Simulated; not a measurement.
**Europium, bcc under PBE: structure, energy and stiffness**

The plan for europium in the bcc structure: relax it, solve it on a dense k-mesh, switch on spin-orbit coupling, then scale the cell to 7 volumes from 88 to 112 % of the relaxed one and try a fit of the equation of state. The start is ferromagnetic. The k-meshes are 10×10×10 for the relaxation; 13×13×13 for the dense run; 10×10×10 for spin-orbit coupling; 13×13×13 for the volumes. It starts from a measured cell (COD).

Program: an electronic-structure code. Level of theory: DFT PBE, plane waves (420 eV) with PAW, scalar-relativistic. These are calculated values, not measurements.

**1. The system as given**

It takes space group Im-3m (No. 229, cubic). Conventional cell: a = 4.551 Å, b = 4.551 Å, c = 4.551 Å, α = 90.00°, β = 90.00°, γ = 90.00°. Eu (site symmetry m-3m) is surrounded by 8 Eu at 3.94 Å.

Structure file:

```cif
data_structure
_symmetry_space_group_name_H-M 'P 1'
_symmetry_Int_Tables_number 1
_cell_length_a 3.9413
_cell_length_b 3.9413
_cell_length_c 3.9413
_cell_angle_alpha 109.471
_cell_angle_beta 109.471
_cell_angle_gamma 109.471
_cell_volume 47.13
loop_
_atom_site_label
_atom_site_type_symbol
_atom_site_fract_x
_atom_site_fract_y
_atom_site_fract_z
_atom_site_occupancy
Eu1 Eu 0.00000 0.00000 0.00000 1
```

The atoms start with moments of +7 μB.

**2. Relaxing cell and atoms**

input.yaml reads:

```yaml
crystal:
  lattice:
    - [-2.2755, 2.2755, 2.2755]
    - [2.2755, -2.2755, 2.2755]
    - [2.2755, 2.2755, -2.2755]
  atoms:
    - { symbol: Eu, position: [0.0, 0.0, 0.0], spin: 7.0 }
hamiltonian:
  xc: pbe
  pseudopotentials:
    kind: paw
    paw:
      Eu: "pseudopotentials/Eu.paw"
basis:
  ecutwfc: 420
  fft_grid_basis: typed
kpoints:
  mp_grid: { grid: [10, 10, 10], shift: [0, 0, 0] }
magnetization:
  spin_polarized: true
scf:
  occupations: { method: fermi_dirac, width: 0.05 }
relax:
  max_steps: 60
  f_tol: 0.01
  cell: {}
```

Standard output:

```text
Warning: RAYON_NUM_THREADS=4 ignored (pool sized by the plan → 4); use --threads N
Engine: dft, aarch64-unknown-linux-gnu
Pseudopotentials: kind: paw
Pseudopotential: Eu, paw, valence charge 17, recommended cutoff 420 eV (normal), <dir>
Functional definition: PBE
  parameter kappa = 0.804
  parameter beta = 0.06672455060314922
  exchange = pbe_x(kappa = kappa, mu = beta*pi^2/3)
  correlation = pbe_c(beta = beta)
Crystal: 1 atoms, lattice volume = 47.129 Å³
Basis set: ecut = 420 eV, 935 PW (Γ), exchange–correlation on 54×54×54 points (8 copies of the dense FFT grid, shifted against one another)
Bands: 16, of which v1, the nominal top of the filled ones, is band 9 counted from 1 (8 counted from 0)
Symmetry: 48 space group operations
Space group: Im-3m (ITA 229), of the structure as read, at distance tolerance 3.6e-5 Å
Magnetic group: BNS 229.140 (UNI 1642), of the structure as read, at distance tolerance 3.6e-5 Å
k-points: 47 of 1000
Non-local potential: Eu, projectors of the file, l = 0: 3, l = 1: 2, l = 2: 2, l = 3: 3
PAW form: soft (Blöchl's): semilocal exchange-correlation on the pseudo side does not see the compensation charge
PAW one-centre angular grid: Eu, 590 points (default); XC on 64 Gauss nodes
Initial density: superposition of atomic densities (chi_scale 0.1, normalization cell)
Starting moments: Σ|m| = 7 μB on 1 of 1 site
Initial wavefunctions: pseudopotential atomic-orbital guess
Functional: x = pbe(κ = 0.804, μ = 0.2195149727645171), c = pbe(β = 0.06672455060314922)
iter 1 solved again at ethr=2.10e-3 eV; its pass at ethr=3.10e-3 eV (dr2=3.57e-1 eV) is discarded
SCF iter   1: F=—  HF=-8765.355008 eV  |F-HF|=—  |Δ(HF+E_count)|=         —  Δρ=4.66e-2 (↑4.66e-2 ↓1.83e-2)  dr2=3.63e-1  dr2_m=4.31e-1  M=7.184 μB ∫|m|=7.184 μB  β_m=0.30  ethr=2.10e-3  ⟨swp⟩=1.0  Hψ=8914  notcnv=0
Mixer restart at iter 1: flushing history
preconditioner: auto → Kerker (q_TF=auto, 2.302 Å⁻¹)  [metal: Δε(μ)=0.001 eV  Ē_g=3.724 eV  σ=0.050 eV  W_gap=0.01  n_scr=12 (ndim 8)  ℏωp=16.2 eV  f_vac=0.000  D(μ)=5.09/eV (n_scr^D=78)]
spin=Collinear: Kerker preconditioning applied to the charge; magnetization (m = ρ↑ − ρ↓) channel mixes plain (no charge-response kernel on spin).
SCF iter   2: F=—  HF=-8765.684047 eV  |F-HF|=—  |Δ(HF+E_count)|=   3.29e-1  Δρ=2.91e-2 (↑2.91e-2 ↓1.28e-2)  dr2=1.21e-1  dr2_m=1.81e-1  M=7.182 μB ∫|m|=7.182 μB  β_m=0.47  ethr=2.10e-3  ⟨swp⟩=3.0  Hψ=2970  notcnv=0
SCF iter   3: F=—  HF=-8766.121205 eV  |F-HF|=—  |Δ(HF+E_count)|=   4.37e-1  Δρ=1.65e-2 (↑1.65e-2 ↓4.00e-3)  dr2=7.51e-2  dr2_m=4.18e-2  M=7.247 μB ∫|m|=7.247 μB  β_m=0.71  ethr=7.12e-4  ⟨swp⟩=2.8  Hψ=3548  notcnv=0
SCF iter   4: F=—  HF=-8766.422302 eV  |F-HF|=—  |Δ(HF+E_count)|=   3.01e-1  Δρ=5.47e-3 (↑5.47e-3 ↓2.89e-3)  dr2=3.76e-2  dr2_m=1.98e-3  M=7.357 μB ∫|m|=7.357 μB  β_m=0.85  ethr=4.42e-4  ⟨swp⟩=3.3  Hψ=3887  notcnv=0
SCF iter   5: F=—  HF=-8766.456020 eV  |F-HF|=—  |Δ(HF+E_count)|=   3.37e-2  Δρ=1.00e-3 (↑9.25e-4 ↓1.00e-3)  dr2=2.28e-3  dr2_m=5.60e-5  M=7.390 μB ∫|m|=7.390 μB  β_m=0.93  ethr=2.21e-4  ⟨swp⟩=3.3  Hψ=4018  notcnv=0  defer=6
SCF iter   6: F=—  HF=-8766.456909 eV  |F-HF|=—  |Δ(HF+E_count)|=   8.89e-4  Δρ=8.40e-4 (↑8.40e-4 ↓3.14e-4)  dr2=6.52e-4  dr2_m=8.29e-5  M=7.379 μB ∫|m|=7.379 μB  β_m=0.96  ethr=1.34e-5  ⟨swp⟩=2.1  Hψ=3108  notcnv=0  defer=19
SCF iter   7: F=—  HF=-8766.457089 eV  |F-HF|=—  |Δ(HF+E_count)|=   1.80e-4  Δρ=7.76e-5 (↑7.76e-5 ↓7.65e-5)  dr2=5.39e-6  dr2_m=1.56e-6  M=7.383 μB ∫|m|=7.383 μB  β_m=0.98  ethr=3.83e-6  ⟨swp⟩=2.0  Hψ=2758  notcnv=0  defer=16
SCF iter   8: F=—  HF=-8766.453973 eV  |F-HF|=—  |Δ(HF+E_count)|=   3.12e-3  Δρ=2.83e-5 (↑2.75e-5 ↓2.83e-5)  dr2=1.58e-7  dr2_m=2.84e-7  M=7.386 μB ∫|m|=7.386 μB  β_m=0.99  ethr=3.17e-8  ⟨swp⟩=2.0  Hψ=2366  notcnv=0  defer=16
SCF iter   9: F=—  HF=-8766.453977 eV  |F-HF|=—  |Δ(HF+E_count)|=   3.63e-6  Δρ=1.95e-5 (↑1.95e-5 ↓1.59e-5)  dr2=7.34e-8  dr2_m=1.15e-7  M=7.388 μB ∫|m|=7.388 μB  β_m=1.00  ethr=9.32e-10  ⟨swp⟩=2.1  Hψ=2310  notcnv=0  defer=16
SCF iter  10: F=—  HF=-8766.453978 eV  |F-HF|=—  |Δ(HF+E_count)|=   1.34e-6  Δρ=1.62e-5 (↑1.62e-5 ↓6.92e-6)  dr2=9.66e-8  dr2_m=4.31e-8  M=7.390 μB ∫|m|=7.390 μB  β_m=1.00  ethr=4.32e-10  ⟨swp⟩=2.5  Hψ=2424  notcnv=0  defer=16
SCF iter  11: F=—  HF=-8766.453978 eV  |F-HF|=—  |Δ(HF+E_count)|=   3.06e-7  Δρ=3.84e-6 (↑3.84e-6 ↓2.05e-6)  dr2=5.77e-9  dr2_m=2.76e-9  M=7.391 μB ∫|m|=7.391 μB  β_m=1.00  ethr=4.32e-10  ⟨swp⟩=2.0  Hψ=2311  notcnv=0  defer=16
SCF iter  12: F=-8766.453978 eV  HF=-8766.453978 eV  |F-HF|=4.15e-9  |Δ(HF+E_count)|=   2.68e-8  Δρ=2.96e-6 (↑2.96e-6 ↓6.36e-7)  dr2=3.83e-9  dr2_m=1.01e-9  M=7.391 μB ∫|m|=7.391 μB  ethr=3.39e-11  ⟨swp⟩=2.3  Hψ=4614  notcnv=0
SCF 1 converged in 12 iterations: F = -8766.453978 eV  dr2 = 3.83e-9
relax step   1: F+E_penalty+E_count = -8766.45397839 eV  Δ(F+E_penalty+E_count) = +0.000e0 eV  max|allowed force component| = 0.000e0 eV/Å  Δτ_max = 0.0000 Å  P = -1.269 GPa  Ω = 47.129 Å³  (12 SCF iters, dr2 threshold 1.00e-7 eV, accepted)
[... 17 lines left out ...]
relax step   2: F+E_penalty+E_count = -8766.46530513 eV  Δ(F+E_penalty+E_count) = -1.133e-2 eV  max|allowed force component| = 0.000e0 eV/Å  Δτ_max = 0.0000 Å  P = -0.943 GPa  Ω = 45.596 Å³  energy of the carried Pulay correction = +6.938e-4 eV  (9 SCF iters, dr2 threshold 1.00e-7 eV, accepted)
[... 19 lines left out ...]
relax step   3: F+E_penalty+E_count = -8766.47754305 eV  Δ(F+E_penalty+E_count) = -1.224e-2 eV  max|allowed force component| = 0.000e0 eV/Å  Δτ_max = 0.0000 Å  P = +0.174 GPa  Ω = 41.676 Å³  energy of the carried Pulay correction = +2.658e-3 eV  (12 SCF iters, dr2 threshold 1.00e-7 eV, accepted)
[... 14 lines left out ...]
relax step   4: F+E_penalty+E_count = -8766.47752093 eV  Δ(F+E_penalty+E_count) = +2.213e-5 eV  max|allowed force component| = 0.000e0 eV/Å  Δτ_max = 0.0000 Å  P = -0.014 GPa  Ω = 42.242 Å³  energy of the carried Pulay correction = +2.356e-3 eV  (9 SCF iters, dr2 threshold 7.58e-8 eV, accepted)
[... 16 lines left out ...]
relax step   5: F+E_penalty+E_count = -8766.47539925 eV  Δ(F+E_penalty+E_count) = +2.122e-3 eV  max|allowed force component| = 0.000e0 eV/Å  Δτ_max = 0.0000 Å  P = -0.037 GPa  Ω = 42.242 Å³  stress off target by 3.67e-2 GPa  SCF on the basis re-selected at this cell (its energy is not comparable with the rows above)  (11 SCF iters)
basis re-selected at this cell: Δ(F+E_penalty+E_count) = +2.122e-3 eV, ΔP = -0.023 GPa vs the last step (what re-selecting the basis moved, of the pressure what is left beyond the Pulay correction that the steps carried, after the strain that the cell walked since its last selection, with what the two solves' SCF thresholds leave and, on support functions, any second-order correction that the steps lacked; it is no measure of the basis error at this ecutwfc). This SCF's stress stands 3.67e-2 GPa from its target on what of the cell is left free (relax.cell.stress_tol is 5.00e-2 GPa) and its largest allowed force component is 0.00e0 eV/Å (relax.f_tol is 1.00e-2 eV/Å): within both
SCF converged after 11 iterations
Magnetization: 7.3120 μB (12.1560 up, 4.8440 down)
Absolute magnetization: 7.3120 μB (∫|ρ↑−ρ↓|, with the PAW one-centre terms)
Spin contamination: 0.0042 ħ² per cell (⟨S²⟩ above its minimum at these occupations)
Per-site moments (μB) at R_I (Å): [(7.038668147562914, 1.5675141508323414)]
Free energy (F): -8766.475399 eV
Harris-Foulkes:  -8766.475399 eV  (|F-HF|=5.46e-12)
Internal energy: -8766.462432 eV  (E = F + TS)
E sigma→0 (E₀):  -8766.468915 eV
Entropy (-TS):   -0.012968 eV (-12.968 meV/atom)
Fermi energy:    9.121738 eV
--- Per-component energies (eV) ---
  E_band       = -46.224542
  E_kinetic    = 350.388697
  E_local      = -2154.423114  (includes V_loc(G=0)·N_el)
  E_nonlocal   = 473.580715
  E_hartree    = 854.162610
  E_xc         = -176.547439
  E_vxc        = -201.934792  (∫ρ·V_xc dr)
  E_paw        = -6387.894584  (= ΣΔE_a)
  E_vpaw       = -222.161386  (= ΣTr[D̂ρ^β])
  E_aug_tail   = -0.000000  (compensation charges beyond the density's cutoff)
  E_ewald      = -1725.729317
  E_smearing   = -0.012968  (= −TS)
  E_closure    = 0.000000  (closes the sum)
  Σ components = -8766.475399   (vs F -8766.475399, Δ=0.00e0)
--- Forces (eV/Å), atoms counted from 1 ---
  atom   1  Eu     0.00000000     0.00000000     0.00000000
  max |Σ_I F_I| component: 3.94e-31 eV/Å
--- Stress (GPa, compression-positive) ---
       -0.036656      -0.000000      -0.000000
       -0.000000      -0.036656       0.000000
       -0.000000       0.000000      -0.036656
  P = ⅓ Tr σ = -0.0367 GPa (-0.367 kbar)
--- Relaxed structure (4 steps of the walk, 4 accepted, 1 SCFs on fresh bases) ---
  F+E_penalty+E_count = -8766.47539925 eV   max|allowed force component| = 0.000e0 eV/Å   (the final SCF, on the basis selected at the relaxed cell)
  cell:  # Å, volume = 42.2416 Å³
    - [-2.1939508289493332, 2.1939508289493332, 2.1939508289493332]
    - [2.1939508289493332, -2.1939508289493332, 2.1939508289493332]
    - [2.1939508289493332, 2.1939508289493332, -2.1939508289493332]
  atoms:
    - { symbol: Eu, position: [0.0, 0.0, 0.0] }
```

It took 11 s on 4 threads of an Arm CPU, shared host; peak memory 0.36 GiB.

Relaxation path:

```
step  energy change (meV/atom)  largest force (eV/Å)  pressure (GPa)  volume (Å³/atom)
   1                      0.00                0.0000           -1.27            47.129
   2                    -11.33                0.0000           -0.94            45.596
   3                    -23.56                0.0000            0.17            41.676
   4                    -23.54                0.0000           -0.01            42.242
   5                    -21.42                0.0000           -0.04            42.242
```

Steps that repeat a cell are solved on a basis chosen anew, so their changes of energy are no gain of the relaxation.

Changes in the cell that was computed:

|  | before | after | change |
| --- | --- | --- | --- |
| a (Å) | 3.941 | 3.800 | -3.6 % |
| b (Å) | 3.941 | 3.800 | -3.6 % |
| c (Å) | 3.941 | 3.800 | -3.6 % |
| volume (Å³/atom) | 47.129 | 42.242 | -10.4 % |
| shortest distance (Å) | 3.941 | 3.800 | -3.6 % |
| space group (spins left aside) | Im-3m | Im-3m | same |

**3. Single point on a dense mesh**

input.yaml reads:

```yaml
crystal:
  lattice:
    - [-2.1939508289, 2.1939508289, 2.1939508289]
    - [2.1939508289, -2.1939508289, 2.1939508289]
    - [2.1939508289, 2.1939508289, -2.1939508289]
  atoms:
    - { symbol: Eu, position: [0.0, 0.0, 0.0], spin: 7.039 }
hamiltonian:
  xc: pbe
  pseudopotentials:
    kind: paw
    paw:
      Eu: "pseudopotentials/Eu.paw"
basis:
  ecutwfc: 420
  fft_grid_basis: typed
kpoints:
  mp_grid: { grid: [13, 13, 13], shift: [0, 0, 0] }
magnetization:
  spin_polarized: true
scf:
  occupations: { method: fermi_dirac, width: 0.05 }
```

Standard output (excerpt; [...] marks lines left out):

```text
Warning: where an SCF of this run starts from atoms to list the orders of its open shells, Eu (site 0, from 0) starts with 6.32 μB on its 4f shell and 0.68 μB on its 5d shell, in the place of the 7.04 μB that the deck gives it: its open shells can hold no more by Hund's first rule. To [...]
Warning: RAYON_NUM_THREADS=4 ignored (pool sized by the plan → 4); use --threads N
[...]
Pseudopotentials: kind: paw
Pseudopotential: Eu, paw, valence charge 17, recommended cutoff 420 eV (normal), <dir>
Functional definition: PBE
[...]
Crystal: 1 atoms, lattice volume = 42.242 Å³
Basis set: ecut = 420 eV, 791 PW (Γ)
Bands: 17, of which v1, the nominal top of the filled ones, is band 9 counted from 1 (8 counted from 0)
Symmetry: 48 space group operations
Space group: Im-3m (ITA 229), of the structure as read, at distance tolerance 3.5e-5 Å
Magnetic group: BNS 229.140 (UNI 1642), of the structure as read, at distance tolerance 3.5e-5 Å
k-points: 84 of 2197
[...]
Starting moments: Σ|m| = 7.039 μB on 1 of 1 site
[...]
SCF iter   1: F=—  HF=-8765.519315 eV  |F-HF|=—  |Δ(HF+E_count)|=         —  Δρ=4.44e-2 (↑4.44e-2 ↓1.92e-2)  dr2=2.59e-1  dr2_m=3.72e-1  M=7.145 μB ∫|m|=7.145 μB  β_m=0.30  ethr=1.52e-3  ⟨swp⟩=1.0  Hψ=16623  notcnv=0
[...]
spin=Collinear: Kerker preconditioning applied to the charge; magnetization (m = ρ↑ − ρ↓) channel mixes plain (no charge-response kernel on spin).
[...]
SCF iter  12: F=-8766.475848 eV  HF=-8766.475848 eV  |F-HF|=5.31e-9  |Δ(HF+E_count)|=   1.32e-8  Δρ=3.62e-6 (↑3.62e-6 ↓7.19e-7)  dr2=5.07e-9  dr2_m=1.33e-9  M=7.274 μB ∫|m|=7.274 μB  ethr=2.96e-11  ⟨swp⟩=1.0  Hψ=7881  notcnv=0
[...]
SCF converged after 12 iterations
Magnetization: 7.2737 μB (12.1368 up, 4.8632 down)
Absolute magnetization: 7.2737 μB (∫|ρ↑−ρ↓|, with the PAW one-centre terms)
Spin contamination: 0.0043 ħ² per cell (⟨S²⟩ above its minimum at these occupations)
Per-site moments (μB) at R_I (Å): [(7.019881429007925, 1.5675141507970942)]
Free energy (F): -8766.475848 eV
[...]
E sigma→0 (E₀):  -8766.470077 eV
Entropy (-TS):   -0.011541 eV (-11.541 meV/atom)
Fermi energy:    9.106853 eV
[...]
```

It took 5 s on 4 threads of an Arm CPU, shared host; peak memory 0.41 GiB.

**4. A two-component run at the same geometry**

input.yaml reads:

```yaml
crystal:
  lattice:
    - [-2.1939508289, 2.1939508289, 2.1939508289]
    - [2.1939508289, -2.1939508289, 2.1939508289]
    - [2.1939508289, 2.1939508289, -2.1939508289]
  atoms:
    - { symbol: Eu, position: [0.0, 0.0, 0.0], spin: 7.02, spin_axis: [0, 0, 1] }
hamiltonian:
  xc: pbe
  pseudopotentials:
    kind: paw_fr
    paw:
      Eu: "pseudopotentials/Eu.paw"
basis:
  ecutwfc: 420
  fft_grid_basis: typed
kpoints:
  mp_grid: { grid: [10, 10, 10], shift: [0, 0, 0] }
magnetization:
  noncollinear: true
  spin_orbit: true
scf:
  occupations: { method: fermi_dirac, width: 0.05 }
```

Standard output (excerpt; [...] marks lines left out):

```text
Warning: RAYON_NUM_THREADS=4 ignored (pool sized by the plan → 4); use --threads N
band count auto-derived: 32, from the close of a first SCF at 26 (N_el = 17.0; filled up to band 17; 26 by the electrons, moments and atoms)
[...]
Pseudopotentials: kind: paw_fr
Pseudopotential: Eu, paw_fr, valence charge 17, recommended cutoff 420 eV (normal), <dir>
Functional definition: PBE
[...]
Crystal: 1 atoms, lattice volume = 42.242 Å³
Basis set: ecut = 420 eV, 791 PW (Γ)
Bands: 26, of which v1, the nominal top of the filled ones, is band 17 counted from 1 (16 counted from 0)
Symmetry: 8 space group operations + 8 with time reversal
Magnetic group: BNS 139.537 (UNI 1197), of the structure as read, at distance tolerance 3.5e-5 Å
k-points: 102 of 1000 (time reversal used)
Projection manifold: j_resolved (fully-relativistic pseudo-atomic orbitals)
[...]
Starting moments: Σ|m| = 7.02 μB on 1 of 1 site
[...]
Projection manifold: j_resolved (fully-relativistic pseudo-atomic orbitals)
[...]
Starting moments: Σ|m| = 7.02 μB on 1 of 1 site; this step starts from the density that it was given
[...]
spin=Noncollinear: Kerker preconditioning applied to the charge; magnetization (m_x, m_y, m_z) channels mix plain (no charge-response kernel on spin).
[...]
SCF iter   3: F=-8775.732536 eV  HF=-8775.732536 eV  |F-HF|=2.49e-10  |Δ(HF+E_count)|=  4.04e-10  Δρ=2.31e-6  dr2=2.77e-10  dr2_m=5.49e-10  ethr=7.75e-12  |M|=7.26e0 ∫|m|=7.26e0 μB  |m|>n=0.0e0 m-floor=0.0e0 τ_xc=1.1e-3 mc-row=0.0e0  ⟨swp⟩=1.1  Hψ=8545  notcnv=0
[...]
SCF converged after 22 iterations (19 of them on 26 bands)
Magnetization: |M| = 7.2604 μB,  M = (-0.0000, -0.0000, +7.2604) μB
Absolute magnetization: 7.2605 μB (∫|m|, with the PAW one-centre terms)
  site 0: m = (-0.0000, -0.0000, +6.9815) μB, |m| = 6.9815 μB  (R = 1.57 Å)
Free energy (F): -8775.732536 eV
[...]
E sigma→0 (E₀):  -8775.724671 eV
Entropy (-TS):   -0.015729 eV (-15.729 meV/atom)
Fermi energy:    9.107057 eV
[...]
--- Band table (eV; the first three rows and the last of 102) ---
[...]
```

It took 46 s on 4 threads of an Arm CPU, shared host; peak memory 0.63 GiB.

Side by side:

```csv
,scalar-relativistic,with spin-orbit coupling
k-mesh,13×13×13,10×10×10
gap on the mesh,none (levels filled in part),none (levels filled in part)
magnetic state,ferromagnetic,ferromagnetic
```

The meshes differ, so small differences between the columns need not come from spin-orbit coupling.

**5. The cell scaled to 88 % of its volume**

input.yaml reads:

```yaml
crystal:
  lattice:
    - [-2.1024279134, 2.1024279134, 2.1024279134]
    - [2.1024279134, -2.1024279134, 2.1024279134]
    - [2.1024279134, 2.1024279134, -2.1024279134]
  atoms:
    - { symbol: Eu, position: [0.0, 0.0, 0.0], spin: 7.02 }
hamiltonian:
  xc: pbe
  pseudopotentials:
    kind: paw
    paw:
      Eu: "pseudopotentials/Eu.paw"
basis:
  ecutwfc: 420
  fft_grid_basis: typed
kpoints:
  mp_grid: { grid: [13, 13, 13], shift: [0, 0, 0] }
magnetization:
  spin_polarized: true
scf:
  occupations: { method: fermi_dirac, width: 0.05 }
output:
  stress: true
```

Standard output (excerpt; [...] marks lines left out):

```text
Warning: where an SCF of this run starts from atoms to list the orders of its open shells, Eu (site 0, from 0) starts with 6.32 μB on its 4f shell and 0.68 μB on its 5d shell, in the place of the 7.02 μB that the deck gives it: its open shells can hold no more by Hund's first rule. To [...]
Warning: RAYON_NUM_THREADS=4 ignored (pool sized by the plan → 4); use --threads N
[...]
Pseudopotentials: kind: paw
Pseudopotential: Eu, paw, valence charge 17, recommended cutoff 420 eV (normal), <dir>
Functional definition: PBE
[...]
Crystal: 1 atoms, lattice volume = 37.173 Å³
Basis set: ecut = 420 eV, 683 PW (Γ)
Bands: 17, of which v1, the nominal top of the filled ones, is band 9 counted from 1 (8 counted from 0)
Symmetry: 48 space group operations
Space group: Im-3m (ITA 229), of the structure as read, at distance tolerance 3.3e-5 Å
Magnetic group: BNS 229.140 (UNI 1642), of the structure as read, at distance tolerance 3.3e-5 Å
k-points: 84 of 2197
[...]
Starting moments: Σ|m| = 7.02 μB on 1 of 1 site
[...]
SCF iter   1: F=—  HF=-8765.651301 eV  |F-HF|=—  |Δ(HF+E_count)|=         —  Δρ=4.12e-2 (↑4.12e-2 ↓2.07e-2)  dr2=1.50e-1  dr2_m=3.14e-1  M=7.103 μB ∫|m|=7.103 μB  β_m=0.30  ethr=8.69e-4  ⟨swp⟩=1.0  Hψ=16552  notcnv=0
[...]
spin=Collinear: Kerker preconditioning applied to the charge; magnetization (m = ρ↑ − ρ↓) channel mixes plain (no charge-response kernel on spin).
[...]
SCF iter  10: F=-8766.445188 eV  HF=-8766.445188 eV  |F-HF|=3.82e-8  |Δ(HF+E_count)|=   2.35e-7  Δρ=1.17e-5 (↑1.17e-5 ↓2.55e-6)  dr2=4.21e-8  dr2_m=1.31e-8  M=7.212 μB ∫|m|=7.212 μB  ethr=4.16e-10  ⟨swp⟩=3.2  Hψ=10587  notcnv=0
[...]
SCF converged after 10 iterations
Magnetization: 7.2121 μB (12.1061 up, 4.8939 down)
Absolute magnetization: 7.2121 μB (∫|ρ↑−ρ↓|, with the PAW one-centre terms)
Spin contamination: 0.0046 ħ² per cell (⟨S²⟩ above its minimum at these occupations)
Per-site moments (μB) at R_I (Å): [(6.961164292273502, 1.5021236856696756)]
Free energy (F): -8766.445188 eV
[...]
E sigma→0 (E₀):  -8766.440196 eV
Entropy (-TS):   -0.009984 eV (-9.984 meV/atom)
Fermi energy:    10.546449 eV
[...]
--- Stress (GPa, compression-positive) ---
        2.181709       0.000000       0.000000
       -0.000000       2.181709      -0.000000
       -0.000000       0.000000       2.181709
  P = ⅓ Tr σ = 2.1817 GPa (21.817 kbar)
```

It took 4.2 s on 4 threads of an Arm CPU, shared host; peak memory 0.4 GiB.

(Continued in part 2 of 2.)
